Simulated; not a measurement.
In HSE06 (plane waves, PAW), SiC in the 4H polytype structure (P6_3mc) relaxes to a = 3.073 Å, c = 10.056 Å. Si on 2b has 4 nearest neighbours from 1.88 Å (tetrahedral); Si on 2a has 4 nearest neighbours from 1.88 Å (tetrahedral); C on 2b has 4 nearest neighbours from 1.88 Å (tetrahedral); C on 2a has 4 nearest neighbours from 1.88 Å (tetrahedral).

The Kohn–Sham gap is 3.15 eV (indirect). The valence maximum lies at Γ and the conduction minimum at M (3 equivalent valleys).

The bulk modulus is 233 GPa. Bader charges are Si +2.86 to +2.87, C -2.87 to -2.86 e.

Measured, for comparison: gap (eV) 3.26 [temperature not stated; as given in Daiki Deguchi, Kazunori Sato, Hiori Kino et al., Japanese Journal of Applied Physics (2016), arXiv:1512.06930] against 3.15. The calculation is for a static lattice.

The cell was relaxed with HSE06 under the symmetry of its start. The hybrid was solved on a coarse mesh, the path and, where they were found, the r²SCAN edge points; its band edges are the extreme levels among these.

Potentials: the later of the program's two PAW sets.
